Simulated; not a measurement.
According to DFT-PBEsol with PAW potentials, Ag2O in the cubic phase (Pn-3m; Ag on 4c, O on 2a) relaxes to a = 4.706 Å. Ag has 2 nearest neighbours from 2.04 Å (linear); O has 4 nearest neighbours from 2.04 Å (tetrahedral). Its formation energy from the elements is -0.023 eV/atom, with no fitted shifts.

Electronic character: no gap, with almost no states at the Fermi level (zero-gap or semimetallic). HSE06 on the same cell gives 1.20 eV (a hybrid on a coarse mesh can open a false gap in a semimetal). Gap from PBEsol with spin–orbit coupling: none (metallic).

The bulk modulus is 87.7 GPa. The relaxed-ion elastic constants in GPa are C11 = 89.1, C12 = 87.0, C44 = -2.1. The highest mode at Γ lies at 563 cm⁻¹.

Measured, for comparison: gap (eV) 1.20 [photoconductivity; temperature not stated; as given in Jiangang He, Cesare Franchini, Journal of Physics Condensed Matter (2017), arXiv:1706.08159] against 0.00 (0.00 with spin–orbit coupling); a (Å) 4.745 [0 K or low temperature; 15 K; as given in M. K. Gupta, R. Mittal, S. L. Chaplot et al., Journal of Applied Physics (2014), arXiv:1311.4701] against 4.706; ΔH_f (eV/atom) -0.11 [room temperature; 298 K; as given in arXiv:1811.08952] against -0.02. The calculation is for a static lattice.

The PBEsol relaxation kept the symmetry of its start. At this level the phase is mechanically unstable. The run is not spin-polarised. As this level gives no gap, shear constants depend on the k-mesh and smearing (Fermi–Dirac, 0.1 eV here). As this level gives no gap, phonon frequencies hold no LO–TO term and depend on the k-mesh and smearing (Fermi–Dirac, 0.1 eV here). The references are the lowest solids computed at this level, not always the standard phases (solids in place of the gases). Spin–orbit coupling is left out wherever it is not named.

Potentials: the later of the program's two PAW sets.
